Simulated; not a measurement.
IrO2 (rutile, P4_2/mnm), the unnamed program at the PBE level (PAW), all energies at zero smearing, with the estimated change up to a 700 eV cutoff added, with one set of potentials and settings (totals compare only within such a set). Cell of 6 atoms (2 Ir, 4 O): -26135.283 eV.

```csv
element,reference phase,E (eV/atom)
Ir,"Fm-3m, 1 atoms in the cell",-11935.3137
O,"C2/m, 4 atoms in the cell, spin-polarised",-565.0000
```

Formation energy per atom, worked out: (-26135.283 − 2×(-11935.3137) − 4×(-565.0000))/6 = -0.776 eV/atom (-75 kJ per mol of atoms), at 0 K, without zero-point energy or fitted corrections.

Measured, for comparison: ΔH_f (eV/atom) -0.84 [room temperature; 298 K; sources disagree; as given in arXiv:1811.08952] against -0.78. The calculation is for a static lattice.

Symmetry was held in the PBE relaxation. The run is not spin-polarised. The references are the lowest solids computed at this level, not always the standard phases (solids in place of the gases). Scalar-relativistic: spin–orbit coupling is off unless named, which matters more the heavier the elements.

Potentials: the later of the program's two PAW sets.
